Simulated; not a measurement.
Rock-salt CsF was calculated with PBE (plane waves, PAW).

Settings: plane-wave cutoff 520 eV, 10×10×10 k mesh, Fermi–Dirac smearing 0.01 eV, scalar-relativistic PAW data made under PBE.

Response to compression and expansion:

```
V (Å³/atom)  P (GPa)  direct gap at Γ (eV)  smallest gap on the k mesh (eV)
-----------  -------  --------------------  -------------------------------
26.901          1.51                 5.874                            5.501
27.474          0.95                 5.767                            5.425
28.046          0.45                 5.664                            5.352
28.619          0.00                 5.566                            5.280
29.191         -0.39                 5.471                            5.211
29.763         -0.74                 5.381                            5.144
30.336         -1.04                 5.294                            5.079
```

The fundamental gap (5.28 eV at the equilibrium volume, with added k points) lies elsewhere than Γ–Γ.

Measured, for comparison: band gap 9.9 eV (temperature not stated, not corrected to a static lattice, our sources range from 9.90 to 10.00; as tabulated in Aguado et al. (1998), arXiv:cond-mat/9809176).

Spin–orbit coupling is not included.

The program is a quantum-chemistry and plane-wave code.
